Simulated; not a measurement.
System: CsCl-type TlBr. Method: r²SCAN (PAW).

Settings: plane-wave cutoff 560 eV, 8×8×8 k mesh, Fermi–Dirac smearing 0.01 eV, scalar-relativistic PAW data made under PBE.

Energies at three volumes about the minimum:

| V (Å³/atom) | E − E_lowest (meV/atom) |
|---|---|
| 31.285 | 1.02 |
| 31.923 | 0.00 |
| 32.562 | 0.95 |

Question: Fit a parabola by hand: where is the minimum, what lattice constant follows, and what is the bulk modulus?

Answer: Slopes: (0.00 − 1.02)/(31.923 − 31.285) = -1.599 and (0.95 − 0.00)/(32.562 − 31.923) = 1.487 meV/Å³. Curvature E″ = 2 × (1.487 − (-1.599))/(32.562 − 31.285) = 4.833 meV/Å⁶. From the middle of the first interval, the slope vanishes at V0 = 31.6040 − (-1.599)/4.833 = 31.935 Å³/atom. B = V0 E″ = 31.935 × 4.833 meV/Å³ × 0.1602 GPa per meV/Å³ = 24.7 GPa. With 2 atoms in the cube, a = (2 × 31.935)^(1/3) = 3.997 Å. The full Birch–Murnaghan fit to all volumes gives V0 = 31.922 Å³/atom and B0 = 24.6 GPa.

Measured, for comparison: lattice constant a 3.984 Å (temperature not stated, not corrected to a static lattice; as tabulated in Du and Singh (2010), arXiv:1001.5458).
